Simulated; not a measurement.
# NH₃Cl (doublet): correlated methods under varied settings at distance N1–H4 along a hydrogen transfer = 1.277 Å

What do other methods and options give for NH₃Cl (doublet) at this geometry, and how long do they take?

The runs use an electronic-structure code, Gaussian basis; the settings change from run to run.

5 further runs of the same task are left out: 5 that didn't finish.

## 1. What is computed

The geometry derives from fragments relaxed apart (PBE0/def2-TZVP) and kept rigid, so it is no stationary point. A hydrogen atom is moved between rigid fragments.

5 atoms, charge 0, spin multiplicity 2.

Atoms are counted from 1 here; the program's logs count them from 0.

Bond lengths: N1–H2 1.012 Å, N1–H3 1.012 Å, N1–H4 1.277 Å, H4–Cl5 1.394 Å. Angles: H2–N1–H3 107.1°, H2–N1–H4 107.1°, H3–N1–H4 107.1°, N1–H4–Cl5 180.0°.

## 2. MP2 on UHF/cc-pVDZ

in.yaml reads:

```yaml
crystal:
  periodic: [false, false, false]
  atoms:
    - {symbol: N, position_ang: [-1.817386, -0.010862, -0.016905]}
    - {symbol: H, position_ang: [-2.114666, 0.956972, -0.016905]}
    - {symbol: H, position_ang: [-2.114665, -0.413161, 0.863355]}
    - {symbol: H, position_ang: [-0.540386, -0.010861, -0.016905]}
    - {symbol: Cl, position_ang: [0.853614, -0.010861, -0.016905]}
basis:
  gaussian: {orbitals: cc-pVDZ}
magnetization: {spin_polarized: true, initial_magnetization: 1}
correlation: {method: mp2, electrons: outside_noble_gas}
```

The run is started by

```
$ dft run in.yaml --threads 1 --pin off --events-out ev --progress --plain --max-ram 2393MiB
```

The program printed:

```text
Functional definition: HF
  name "HF"
  cite "Fock, Z. Phys. 61, 126 (1930) doi:10.1007/BF01340294"
  parent pbe
  exchange = exact_x
  correlation = 0
461 factors; integrals over basis functions are off by at most 1.3e-3 eV
mean field evaluation 1: about -14030.0105 eV, gradient 1.3e1 eV
mean field evaluation 2: about -14030.0113 eV, gradient 1.3e1 eV
mean field evaluation 4: about -14031.1267 eV, gradient 1.9e0 eV
mean field evaluation 8: about -14031.1868 eV, gradient 2.9e-1 eV
mean field evaluation 16: about -14029.2449 eV, gradient 3.4e0 eV
mean field evaluation 32: about -14028.5311 eV, gradient 6.3e-1 eV
mean field evaluation 64: about -14031.0386 eV, gradient 1.4e0 eV
mean field -14031.19715707 eV, -515.6369848353 hartree, gradient 1.4e-6 eV, S^2 0.765633; 8 other end points of the search recorded, 0 dependent functions left out
6 core orbitals not correlated: weight in the atoms' cores, before any rotation towards them, 1.000 or more for the frozen orbitals, at most 0.000 for the correlated occupied ones
reference -14031.19715707 eV, -515.6369848353 hartree; 8, 7 occupied and 33, 34 virtual orbitals, 461 factors
second order -8.30679265 eV of doubles, -0.00000000 eV of singles
Total energy: -14039.50394972 eV, -515.9422538347 hartree
```

Wall time 0.42 s (1 thread of AMD EPYC 9R45, shared host).

From the report: ⟨S²⟩ of the determinant 0.766 (pure doublet: 0.75).

## 3. CCSD(T) on ROHF/cc-pVDZ

Edit in.yaml of step 2 so:

```diff
@@ -10,3 +10,4 @@
   gaussian: {orbitals: cc-pVDZ}
-magnetization: {spin_polarized: true, initial_magnetization: 1}
-correlation: {method: mp2, electrons: outside_noble_gas}
+magnetization: {spin_polarized: false, initial_magnetization: 1}
+correlation: {method: ccsd_t, electrons: outside_noble_gas}
+accuracy: high
```

Same command.

The program printed (excerpt; [...] marks lines left out):

```text
Functional definition: HF
  name "HF"
  cite "Fock, Z. Phys. 61, 126 (1930) doi:10.1007/BF01340294"
  parent pbe
[...]
1008 factors; integrals over basis functions are off by at most 4.1e-9 eV
[...]
mean field -14031.04416407 eV, -515.6313624463 hartree, gradient 2.3e-8 eV, S^2 0.750000; 4 other end points of the search recorded, 0 dependent functions left out
[...]
determinant -14031.04416407 eV, -515.6313624463 hartree, with singles and doubles -14040.38211178 eV, -515.9745256950 hartree
determinant -14028.41088250 eV, -515.5345911334 hartree, with singles and doubles -14037.92186860 eV, -515.8841134257 hartree
6 core orbitals not correlated: weight in the atoms' cores, before any rotation towards them, 1.000 or more for the frozen orbitals, at most 0.000 for the correlated occupied ones
reference -14031.04416407 eV, -515.6313624463 hartree; 8, 7 occupied and 33, 34 virtual orbitals, 1008 factors
second order -8.35338156 eV of doubles, -0.08810795 eV of singles
cycle   1  -9.33979077 eV  change   -1.8e-3 eV  update   5.9e-3
[...]
cycle  23  -9.35264235 eV  change   -1.1e-9 eV  update  5.8e-10
perturbative correction -0.19782650 eV, -0.0072699897 hartree
Total energy: -14040.59463292 eV, -515.9823357030 hartree
```

Run time: 2.5 s. Hardware: 1 thread of AMD EPYC 9R45, shared host.

From the report: correlation -9.5505 eV; T1 0.038; largest double amplitude 0.04.

## 4. BCCD(T) on UHF/cc-pVDZ

Edit in.yaml of step 3 so:

```diff
@@ -10,4 +10,5 @@
   gaussian: {orbitals: cc-pVDZ}
-magnetization: {spin_polarized: false, initial_magnetization: 1}
-correlation: {method: ccsd_t, electrons: outside_noble_gas}
+magnetization: {spin_polarized: true, initial_magnetization: 1}
+correlation: {method: bccd_t, electrons: valence}
 accuracy: high
+output: {forces: true}
```

The command is unchanged.

The program printed (excerpt; [...] marks lines left out):

```text
Functional definition: HF
  name "HF"
  cite "Fock, Z. Phys. 61, 126 (1930) doi:10.1007/BF01340294"
  parent pbe
[...]
1008 factors; integrals over basis functions are off by at most 4.1e-9 eV
[...]
mean field -14031.19720805 eV, -515.6369867087 hartree, gradient 2.6e-8 eV, S^2 0.765633; 10 other end points of the search recorded, 0 dependent functions left out
determinant -14031.19720805 eV, -515.6369867087 hartree, with singles and doubles -14040.39455033 eV, -515.9749828035 hartree
determinant -14029.27287649 eV, -515.5662688283 hartree, with singles and doubles -14038.62548273 eV, -515.9099707682 hartree
determinant -14028.60045708 eV, -515.5415578706 hartree, with singles and doubles -14038.05893749 eV, -515.8891506147 hartree
determinant -14028.52768719 eV, -515.5388836268 hartree, with singles and doubles -14037.92465380 eV, -515.8842157802 hartree
[...]
reference -14031.19720805 eV, -515.6369867087 hartree; 8, 7 occupied and 33, 34 virtual orbitals, 1008 factors
second order -8.30682632 eV of doubles, -0.00000000 eV of singles
cycle   1  -9.19190127 eV  change    5.4e-3 eV  update   9.1e-3
[...]
cycle  27  -9.19573667 eV  change  -6.1e-10 eV  update  9.2e-10
perturbative correction -0.20656490 eV, -0.0075911202 hartree
[...]
Total energy: -14040.59950963 eV, -515.9825149186 hartree
Atom 0 at    -1.817386    -0.010862    -0.016905 Å, force    -0.344721    -0.505062    -0.786134 eV/Å
Atom 1 at    -2.114666     0.956972    -0.016905 Å, force    -0.366951     0.928015     0.191480 eV/Å
Atom 2 at    -2.114665    -0.413161     0.863355 Å, force    -0.366951    -0.211594     0.923637 eV/Å
Atom 3 at    -0.540386    -0.010861    -0.016905 Å, force    -0.141125    -0.408892    -0.636444 eV/Å
Atom 4 at     0.853614    -0.010861    -0.016905 Å, force     1.219748     0.197533     0.307461 eV/Å
Dipole moment:    -0.770738     0.161690     0.251673 e Å
```

Run time: 10 s. Hardware: 1 thread of AMD EPYC 9R45, shared host; peak memory 0.38 GiB.

From the report: ⟨S²⟩ of the determinant 0.766 (pure doublet: 0.75); correlation -9.4023 eV; largest double amplitude 0.04.

## 5. CCSDTQ on ROHF/STO-3G

Edit in.yaml of step 4 so:

```diff
@@ -9,6 +9,5 @@
 basis:
-  gaussian: {orbitals: cc-pVDZ}
-magnetization: {spin_polarized: true, initial_magnetization: 1}
-correlation: {method: bccd_t, electrons: valence}
+  gaussian: {orbitals: STO-3G, point_charges: [{charge: -1.00, position_ang: [5.383, -0.628, -0.028]}]}
+magnetization: {spin_polarized: false, initial_magnetization: 1}
+correlation: {method: ccsdtq, electrons: outside_noble_gas}
 accuracy: high
-output: {forces: true}
```

Same command.

The program printed (excerpt; [...] marks lines left out):

```text
Functional definition: HF
  name "HF"
  cite "Fock, Z. Phys. 61, 126 (1930) doi:10.1007/BF01340294"
  parent pbe
[...]
267 factors; integrals over basis functions are off by at most 1.4e-8 eV
[...]
mean field -13876.43953429 eV, -509.9497470967 hartree, gradient 9.8e-9 eV, S^2 0.750000; 5 other end points of the search recorded, 0 dependent functions left out
[...]
determinant -13876.43953429 eV, -509.9497470967 hartree, with singles and doubles -13878.53794160 eV, -510.0268621429 hartree
determinant -13874.40397477 eV, -509.8749416639 hartree, with singles and doubles -13876.48618879 eV, -509.9514616177 hartree
determinant -13873.97707516 eV, -509.8592533927 hartree, with singles and doubles -13875.90815443 eV, -509.9302192471 hartree
6 core orbitals not correlated: weight in the atoms' cores, before any rotation towards them, 1.000 or more for the frozen orbitals, at most 0.000 for the correlated occupied ones
reference -13876.43953429 eV, -509.9497470967 hartree; 8, 7 occupied and 3, 4 virtual orbitals, 267 factors
second order -1.41428205 eV of doubles, -0.05362733 eV of singles
cycle   1  -1.81990115 eV  change   -3.5e-1 eV  update   5.7e-2
[...]
cycle  40  -2.12303467 eV  change  -2.0e-12 eV  update  8.5e-10
Total energy: -13878.56256897 eV, -510.0277671819 hartree
```

Run time: 27 s. Hardware: 1 thread of AMD EPYC 9R45, shared host; peak memory 0.36 GiB.

From the report: correlation -2.1230 eV; T1 0.037; largest double amplitude 0.09.

## 6. The runs in one table

Where basis and cores are those of an earlier UCCSDT(Q)/cc-pVDZ run (-14040.6353 eV), and the state is the same kind, the miss against it is given.

```csv
level,correlated,functions,energy (eV),from UCCSDT(Q) (meV),time
MP2 on UHF/cc-pVDZ,outside noble gas,47,-14039.5039,1131.4,0.42 s
CCSD(T) on ROHF/cc-pVDZ,outside noble gas,47,-14040.5946,40.7,2.5 s
BCCD(T) on UHF/cc-pVDZ,valence,47,-14040.5995,35.8,10 s
CCSDTQ on ROHF/STO-3G (beside a point charge),outside noble gas,17,-13878.5626,,27 s
```

## 7. Summary of results

```
quantity                                                value
    runs                                                    4
quickest                           MP2 on UHF/cc-pVDZ, 0.42 s
 slowest  CCSDTQ on ROHF/STO-3G (beside a point charge), 27 s
```

Total energies in different bases, with other cores or another treatment of relativity can't be set against each other. CCSDTQ on ROHF/STO-3G (beside a point charge) took 64 times as long as MP2 on UHF/cc-pVDZ; the jobs differ in more than the method. Among the correlated runs with a miss given, it spans +36 to +1131 meV.
